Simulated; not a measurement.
# H₂ClO (doublet): PBE, r2SCAN, B97M-V over a scan of the distance Cl1–H2 along a hydrogen transfer, cc-pVDZ

How well do these functionals follow the top wave-function level for H₂ClO (doublet) over a scan of the distance Cl1–H2 along a hydrogen transfer?

Method: cc-pVDZ, all electrons in the functionals; program: unnamed code, Gaussian basis.

To be run: PBE, r2SCAN, B97M-V, at 1.189 Å; 1.279 Å; 1.318 Å; 1.358 Å; 1.398 Å; 1.437 Å; 1.477 Å; 1.516 Å; 1.556 Å.

10 further runs of the same task are left out: 2 for a mislabelled method, 2 for a known fault of the program, 4 that didn't finish, 2 set aside as unsound or not needed.

### 1 What is computed

The geometry derives from fragments relaxed apart (PBE0/def2-TZVP) and kept rigid, so it is no stationary point. A hydrogen atom is moved between rigid fragments.

4 atoms, charge 0, spin multiplicity 2.

Atoms are counted from 1 here; the program's logs count them from 0.

Bond lengths: Cl1–H2 1.279 Å, H2–O3 1.267 Å, O3–H4 0.973 Å. Angles: Cl1–H2–O3 180.0°, H2–O3–H4 105.0°.

No dispersion term is added; B97M-V holds VV10 nonlocal correlation.

The geometry shown and the zero of energy belong to the point 1.279 Å. The yardstick, UCCSDT(Q), and other wave-function levels (R restricted, U unrestricted, valence and pair active spaces) come from earlier runs.

### 2 PBE, 1.189 Å

Input file in.yaml:

```yaml
crystal:
  periodic: [false, false, false]
  atoms:
    - {symbol: Cl, position_ang: [-0.837001, 0.017719, 0.000000]}
    - {symbol: H, position_ang: [0.351999, 0.017719, 0.000000]}
    - {symbol: O, position_ang: [1.708999, 0.017719, 0.000000]}
    - {symbol: H, position_ang: [1.960858, -0.922231, 0.000000]}
basis:
  gaussian: {orbitals: cc-pVDZ}
magnetization: {spin_polarized: true, initial_magnetization: 1}
hamiltonian: {xc: {name: PBE}}
output: {orbitals: {seedname: orbitals}}
```

Command:

```console
$ dft run in.yaml --threads 1 --pin off --events-out ev --progress --plain --max-ram 2393MiB
```

The program printed, cut to the lines that bear on the results:

```text
Functional definition: PBE
  name "PBE"
  cite "Perdew, Burke & Ernzerhof, Phys. Rev. Lett. 77, 3865 (1996) doi:10.1103/PhysRevLett.77.3865"
  parent pbe
[...]
515 factors; their error is unknown
[...]
mean field -14592.07623240 eV, -536.2489106762 hartree, gradient 4.0e-6 eV, S^2 0.751985; 6 other end points of the search recorded, 0 dependent functions left out
reference -14592.07625122 eV, -536.2489113677 hartree; 14, 13 occupied and 28, 29 virtual orbitals, 515 factors
Total energy: -14592.07625122 eV, -536.2489113677 hartree
```

Run time: 4.8 s. Hardware: 1 thread of Arm Neoverse V2, shared host.

From the report: ⟨S²⟩ of the determinant 0.752 (pure doublet: 0.75).

### 3 PBE, 1.279 Å

Input file in.yaml:

```yaml
crystal:
  periodic: [false, false, false]
  atoms:
    - {symbol: Cl, position_ang: [-0.838694, 0.017719, 0.000000]}
    - {symbol: H, position_ang: [0.440106, 0.017719, 0.000000]}
    - {symbol: O, position_ang: [1.707306, 0.017719, 0.000000]}
    - {symbol: H, position_ang: [1.959165, -0.922231, 0.000000]}
basis:
  gaussian: {orbitals: cc-pVDZ}
magnetization: {spin_polarized: true, initial_magnetization: 1}
hamiltonian: {xc: {name: PBE}}
output: {orbitals: {seedname: orbitals}}
```

Same command.

The program printed, cut to the lines that bear on the results:

```text
Functional definition: PBE
  name "PBE"
  cite "Perdew, Burke & Ernzerhof, Phys. Rev. Lett. 77, 3865 (1996) doi:10.1103/PhysRevLett.77.3865"
  parent pbe
[...]
515 factors; their error is unknown
[...]
mean field -14592.50223503 eV, -536.2645659840 hartree, gradient 9.9e-7 eV, S^2 0.752356; 14 other end points of the search recorded, 0 dependent functions left out
reference -14592.50225386 eV, -536.2645666760 hartree; 14, 13 occupied and 28, 29 virtual orbitals, 515 factors
Total energy: -14592.50225386 eV, -536.2645666760 hartree
```

Wall time 9 s (1 thread of Arm Neoverse V2, shared host).

From the report: ⟨S²⟩ of the determinant 0.752 (pure doublet: 0.75).

### 4 PBE, 1.318 Å

Input file in.yaml:

```yaml
crystal:
  periodic: [false, false, false]
  atoms:
    - {symbol: Cl, position_ang: [-0.839432, 0.017719, 0.000000]}
    - {symbol: H, position_ang: [0.478568, 0.017719, 0.000000]}
    - {symbol: O, position_ang: [1.706568, 0.017719, 0.000000]}
    - {symbol: H, position_ang: [1.958426, -0.922231, 0.000000]}
basis:
  gaussian: {orbitals: cc-pVDZ}
magnetization: {spin_polarized: true, initial_magnetization: 1}
hamiltonian: {xc: {name: PBE}}
output: {orbitals: {seedname: orbitals}}
```

The command is unchanged.

The program printed, cut to the lines that bear on the results:

```text
Functional definition: PBE
  name "PBE"
  cite "Perdew, Burke & Ernzerhof, Phys. Rev. Lett. 77, 3865 (1996) doi:10.1103/PhysRevLett.77.3865"
  parent pbe
[...]
515 factors; their error is unknown
[...]
mean field -14592.62545369 eV, -536.2690941864 hartree, gradient 8.1e-6 eV, S^2 0.752447; 14 other end points of the search recorded, 0 dependent functions left out
reference -14592.62547253 eV, -536.2690948786 hartree; 14, 13 occupied and 28, 29 virtual orbitals, 515 factors
Total energy: -14592.62547253 eV, -536.2690948786 hartree
```

Wall time 8 s (1 thread of Arm Neoverse V2, shared host).

From the report: ⟨S²⟩ of the determinant 0.752 (pure doublet: 0.75).

From 1.279 Å: -2.8 kcal/mol.

### 5 PBE, 1.358 Å

Input file in.yaml:

```yaml
crystal:
  periodic: [false, false, false]
  atoms:
    - {symbol: Cl, position_ang: [-0.840187, 0.017719, 0.000000]}
    - {symbol: H, position_ang: [0.517813, 0.017719, 0.000000]}
    - {symbol: O, position_ang: [1.705813, 0.017719, 0.000000]}
    - {symbol: H, position_ang: [1.957672, -0.922231, 0.000000]}
basis:
  gaussian: {orbitals: cc-pVDZ}
magnetization: {spin_polarized: true, initial_magnetization: 1}
hamiltonian: {xc: {name: PBE}}
output: {orbitals: {seedname: orbitals}}
```

Launched as before.

The program printed, cut to the lines that bear on the results:

```text
Functional definition: PBE
  name "PBE"
  cite "Perdew, Burke & Ernzerhof, Phys. Rev. Lett. 77, 3865 (1996) doi:10.1103/PhysRevLett.77.3865"
  parent pbe
[...]
515 factors; their error is unknown
[...]
mean field -14592.72807765 eV, -536.2728655474 hartree, gradient 4.3e-6 eV, S^2 0.752470; 14 other end points of the search recorded, 0 dependent functions left out
reference -14592.72809650 eV, -536.2728662399 hartree; 14, 13 occupied and 28, 29 virtual orbitals, 515 factors
Total energy: -14592.72809650 eV, -536.2728662399 hartree
```

Run time: 7.5 s. Hardware: 1 thread of Arm Neoverse V2, shared host.

From the report: ⟨S²⟩ of the determinant 0.752 (pure doublet: 0.75).

From 1.279 Å: -5.2 kcal/mol.

### 6 PBE, 1.398 Å

Input file in.yaml:

```yaml
crystal:
  periodic: [false, false, false]
  atoms:
    - {symbol: Cl, position_ang: [-0.840941, 0.017719, 0.000000]}
    - {symbol: H, position_ang: [0.557059, 0.017719, 0.000000]}
    - {symbol: O, position_ang: [1.705059, 0.017719, 0.000000]}
    - {symbol: H, position_ang: [1.956918, -0.922231, 0.000000]}
basis:
  gaussian: {orbitals: cc-pVDZ}
magnetization: {spin_polarized: true, initial_magnetization: 1}
hamiltonian: {xc: {name: PBE}}
output: {orbitals: {seedname: orbitals}}
```

Same command.

The program printed, cut to the lines that bear on the results:

```text
Functional definition: PBE
  name "PBE"
  cite "Perdew, Burke & Ernzerhof, Phys. Rev. Lett. 77, 3865 (1996) doi:10.1103/PhysRevLett.77.3865"
  parent pbe
[...]
515 factors; their error is unknown
[...]
mean field -14592.81363327 eV, -536.2760096583 hartree, gradient 1.6e-6 eV, S^2 0.752399; 14 other end points of the search recorded, 0 dependent functions left out
reference -14592.81365213 eV, -536.2760103515 hartree; 14, 13 occupied and 28, 29 virtual orbitals, 515 factors
Total energy: -14592.81365213 eV, -536.2760103515 hartree
```

Run time: 7 s. Hardware: 1 thread of Arm Neoverse V2, shared host.

From the report: ⟨S²⟩ of the determinant 0.752 (pure doublet: 0.75).

From 1.279 Å: -7.2 kcal/mol.

### 7 PBE, 1.437 Å

Input file in.yaml:

```yaml
crystal:
  periodic: [false, false, false]
  atoms:
    - {symbol: Cl, position_ang: [-0.841676, 0.017719, 0.000000]}
    - {symbol: H, position_ang: [0.595324, 0.017719, 0.000000]}
    - {symbol: O, position_ang: [1.704324, 0.017719, 0.000000]}
    - {symbol: H, position_ang: [1.956183, -0.922231, 0.000000]}
basis:
  gaussian: {orbitals: cc-pVDZ}
magnetization: {spin_polarized: true, initial_magnetization: 1}
hamiltonian: {xc: {name: PBE}}
output: {orbitals: {seedname: orbitals}}
```

Launched as before.

The program printed, cut to the lines that bear on the results:

```text
Functional definition: PBE
  name "PBE"
  cite "Perdew, Burke & Ernzerhof, Phys. Rev. Lett. 77, 3865 (1996) doi:10.1103/PhysRevLett.77.3865"
  parent pbe
[...]
515 factors; their error is unknown
[...]
mean field -14592.88279277 eV, -536.2785512232 hartree, gradient 5.6e-6 eV, S^2 0.752224; 14 other end points of the search recorded, 0 dependent functions left out
reference -14592.88281168 eV, -536.2785519178 hartree; 14, 13 occupied and 28, 29 virtual orbitals, 515 factors
Total energy: -14592.88281168 eV, -536.2785519178 hartree
```

Wall time 7.5 s (1 thread of Arm Neoverse V2, shared host).

From the report: ⟨S²⟩ of the determinant 0.752 (pure doublet: 0.75).

From 1.279 Å: -8.8 kcal/mol.

### 8 PBE, 1.477 Å

Input file in.yaml:

```yaml
crystal:
  periodic: [false, false, false]
  atoms:
    - {symbol: Cl, position_ang: [-0.842430, 0.017719, 0.000000]}
    - {symbol: H, position_ang: [0.634570, 0.017719, 0.000000]}
    - {symbol: O, position_ang: [1.703570, 0.017719, 0.000000]}
    - {symbol: H, position_ang: [1.955429, -0.922231, 0.000000]}
basis:
  gaussian: {orbitals: cc-pVDZ}
magnetization: {spin_polarized: true, initial_magnetization: 1}
hamiltonian: {xc: {name: PBE}}
output: {orbitals: {seedname: orbitals}}
```

Launched as before.

The program printed, cut to the lines that bear on the results:

```text
Functional definition: PBE
  name "PBE"
  cite "Perdew, Burke & Ernzerhof, Phys. Rev. Lett. 77, 3865 (1996) doi:10.1103/PhysRevLett.77.3865"
  parent pbe
[...]
515 factors; their error is unknown
[...]
mean field -14592.93740027 eV, -536.2805580116 hartree, gradient 4.6e-6 eV, S^2 0.751906; 14 other end points of the search recorded, 0 dependent functions left out
reference -14592.93741925 eV, -536.2805587092 hartree; 14, 13 occupied and 28, 29 virtual orbitals, 515 factors
Total energy: -14592.93741925 eV, -536.2805587092 hartree
```

Run time: 6.5 s. Hardware: 1 thread of Arm Neoverse V2, shared host.

From the report: ⟨S²⟩ of the determinant 0.752 (pure doublet: 0.75).

From 1.279 Å: -10.0 kcal/mol.

### 9 PBE, 1.516 Å

Input file in.yaml:

```yaml
crystal:
  periodic: [false, false, false]
  atoms:
    - {symbol: Cl, position_ang: [-0.843165, 0.017719, 0.000000]}
    - {symbol: H, position_ang: [0.672835, 0.017719, 0.000000]}
    - {symbol: O, position_ang: [1.702835, 0.017719, 0.000000]}
    - {symbol: H, position_ang: [1.954694, -0.922231, 0.000000]}
basis:
  gaussian: {orbitals: cc-pVDZ}
magnetization: {spin_polarized: true, initial_magnetization: 1}
hamiltonian: {xc: {name: PBE}}
output: {orbitals: {seedname: orbitals}}
```

The command is unchanged.

The program printed, cut to the lines that bear on the results:

```text
Functional definition: PBE
  name "PBE"
  cite "Perdew, Burke & Ernzerhof, Phys. Rev. Lett. 77, 3865 (1996) doi:10.1103/PhysRevLett.77.3865"
  parent pbe
[...]
515 factors; their error is unknown
[...]
mean field -14592.96957682 eV, -536.2817404781 hartree, gradient 1.2e-6 eV, S^2 0.751389; 15 other end points of the search recorded, 0 dependent functions left out
reference -14592.96959596 eV, -536.2817411815 hartree; 14, 13 occupied and 28, 29 virtual orbitals, 515 factors
Total energy: -14592.96959596 eV, -536.2817411815 hartree
```

Wall time 8 s (1 thread of Arm Neoverse V2, shared host).

From the report: ⟨S²⟩ of the determinant 0.751 (pure doublet: 0.75).

From 1.279 Å: -10.8 kcal/mol.

### 10 PBE, 1.556 Å

Input file in.yaml:

```yaml
crystal:
  periodic: [false, false, false]
  atoms:
    - {symbol: Cl, position_ang: [-0.843919, 0.017719, 0.000000]}
    - {symbol: H, position_ang: [0.712081, 0.017719, 0.000000]}
    - {symbol: O, position_ang: [1.702081, 0.017719, 0.000000]}
    - {symbol: H, position_ang: [1.953940, -0.922231, 0.000000]}
basis:
  gaussian: {orbitals: cc-pVDZ}
magnetization: {spin_polarized: true, initial_magnetization: 1}
hamiltonian: {xc: {name: PBE}}
output: {orbitals: {seedname: orbitals}}
```

Launched as before.

The program printed, cut to the lines that bear on the results:

```text
Functional definition: PBE
  name "PBE"
  cite "Perdew, Burke & Ernzerhof, Phys. Rev. Lett. 77, 3865 (1996) doi:10.1103/PhysRevLett.77.3865"
  parent pbe
[...]
515 factors; their error is unknown
[...]
mean field -14592.97052714 eV, -536.2817754017 hartree, gradient 3.0e-6 eV, S^2 0.751133; 10 other end points of the search recorded, 0 dependent functions left out
reference -14592.97054636 eV, -536.2817761080 hartree; 14, 13 occupied and 28, 29 virtual orbitals, 515 factors
Total energy: -14592.97054636 eV, -536.2817761080 hartree
```

Wall time 5.5 s (1 thread of Arm Neoverse V2, shared host).

From the report: ⟨S²⟩ of the determinant 0.751 (pure doublet: 0.75).

From 1.279 Å: -10.8 kcal/mol.

### 11 r2SCAN, 1.189 Å

Input file in.yaml:

```yaml
crystal:
  periodic: [false, false, false]
  atoms:
    - {symbol: Cl, position_ang: [-0.837001, 0.017719, 0.000000]}
    - {symbol: H, position_ang: [0.351999, 0.017719, 0.000000]}
    - {symbol: O, position_ang: [1.708999, 0.017719, 0.000000]}
    - {symbol: H, position_ang: [1.960858, -0.922231, 0.000000]}
basis:
  gaussian: {orbitals: cc-pVDZ}
magnetization: {spin_polarized: true, initial_magnetization: 1}
hamiltonian: {xc: {name: r2SCAN}}
output: {forces: true}
```

Launched as before.

The program printed:

```text
Functional definition: r2SCAN
  name "r2SCAN"
  cite "Furness, Kaplan, Ning, Perdew & Sun, J. Phys. Chem. Lett. 11, 8208 (2020) doi:10.1021/acs.jpclett.0c02405"
  cite "Furness, Kaplan, Ning, Perdew & Sun, J. Phys. Chem. Lett. 11, 9248 (2020) doi:10.1021/acs.jpclett.0c03077"
  parent r2scan
  parameter k0 = 0.174
  parameter k1 = 0.065
  parameter a1 = 4.9479
  exchange = r2scan_x(k0 = k0, k1 = k1, a1 = a1)
  correlation = r2scan_c
515 factors; their error is unknown
mean field evaluation 1: about -14587.8295 eV, gradient 4.3e1 eV
mean field evaluation 2: about -14542.2760 eV, gradient 1.0e2 eV
mean field evaluation 4: about -14597.2387 eV, gradient 9.2e0 eV
mean field evaluation 8: about -14597.6370 eV, gradient 8.9e-2 eV
mean field evaluation 16: about -14597.6058 eV, gradient 2.1e-4 eV
mean field evaluation 32: about -14597.7255 eV, gradient 8.9e-3 eV
mean field evaluation 64: about -14597.5927 eV, gradient 4.6e0 eV
mean field -14597.72554072 eV, -536.4565189278 hartree, gradient 8.8e-6 eV, S^2 0.753837; 5 other end points of the search recorded, 0 dependent functions left out
the calculation of the forces begins
reference -14597.72554601 eV, -536.4565191222 hartree; 14, 13 occupied and 28, 29 virtual orbitals, 515 factors
Total energy: -14597.72554601 eV, -536.4565191222 hartree
Atom 0 at    -0.837001     0.017719     0.000000 Å, force    -6.804510    -0.238941    -0.000000 eV/Å
Atom 1 at     0.351999     0.017719     0.000000 Å, force     5.576816     0.482617     0.000000 eV/Å
Atom 2 at     1.708999     0.017719     0.000000 Å, force     1.080664     0.120145    -0.000000 eV/Å
Atom 3 at     1.960858    -0.922231     0.000000 Å, force     0.147030    -0.363821     0.000000 eV/Å
Dipole moment:     0.347975    -0.322390    -0.000000 e Å
```

Wall time 10 s (1 thread of Arm Neoverse V2, shared host).

From the report: ⟨S²⟩ of the determinant 0.754 (pure doublet: 0.75).

### 12 r2SCAN, 1.279 Å

Input file in.yaml:

```yaml
crystal:
  periodic: [false, false, false]
  atoms:
    - {symbol: Cl, position_ang: [-0.838694, 0.017719, 0.000000]}
    - {symbol: H, position_ang: [0.440106, 0.017719, 0.000000]}
    - {symbol: O, position_ang: [1.707306, 0.017719, 0.000000]}
    - {symbol: H, position_ang: [1.959165, -0.922231, 0.000000]}
basis:
  gaussian: {orbitals: cc-pVDZ}
magnetization: {spin_polarized: true, initial_magnetization: 1}
hamiltonian: {xc: {name: r2SCAN}}
output: {forces: true}
```

Same command.

The program printed:

```text
Functional definition: r2SCAN
  name "r2SCAN"
  cite "Furness, Kaplan, Ning, Perdew & Sun, J. Phys. Chem. Lett. 11, 8208 (2020) doi:10.1021/acs.jpclett.0c02405"
  cite "Furness, Kaplan, Ning, Perdew & Sun, J. Phys. Chem. Lett. 11, 9248 (2020) doi:10.1021/acs.jpclett.0c03077"
  parent r2scan
  parameter k0 = 0.174
  parameter k1 = 0.065
  parameter a1 = 4.9479
  exchange = r2scan_x(k0 = k0, k1 = k1, a1 = a1)
  correlation = r2scan_c
515 factors; their error is unknown
mean field evaluation 1: about -14589.2905 eV, gradient 4.2e1 eV
mean field evaluation 2: about -14551.3515 eV, gradient 9.8e1 eV
mean field evaluation 4: about -14597.7847 eV, gradient 6.6e0 eV
mean field evaluation 8: about -14597.9760 eV, gradient 7.4e-2 eV
mean field evaluation 16: about -14597.9434 eV, gradient 5.8e-5 eV
mean field evaluation 32: about -14598.0847 eV, gradient 1.7e-2 eV
mean field evaluation 64: about -14597.9135 eV, gradient 1.1e0 eV
mean field evaluation 96: about -14597.5975 eV, gradient 7.5e0 eV
mean field -14598.08468890 eV, -536.4697173800 hartree, gradient 3.9e-8 eV, S^2 0.754817; 6 other end points of the search recorded, 0 dependent functions left out
the calculation of the forces begins
reference -14598.08469421 eV, -536.4697175749 hartree; 14, 13 occupied and 28, 29 virtual orbitals, 515 factors
Total energy: -14598.08469421 eV, -536.4697175749 hartree
Atom 0 at    -0.838694     0.017719     0.000000 Å, force    -3.644312    -0.253468     0.000000 eV/Å
Atom 1 at     0.440106     0.017719     0.000000 Å, force     2.791953     0.525071    -0.000000 eV/Å
Atom 2 at     1.707306     0.017719     0.000000 Å, force     0.747903     0.038669     0.000000 eV/Å
Atom 3 at     1.959165    -0.922231     0.000000 Å, force     0.104456    -0.310272    -0.000000 eV/Å
Dipole moment:     0.332992    -0.321135     0.000000 e Å
```

Run time: 14 s. Hardware: 1 thread of Arm Neoverse V2, shared host.

From the report: ⟨S²⟩ of the determinant 0.755 (pure doublet: 0.75).

[end of part 1 of 3]
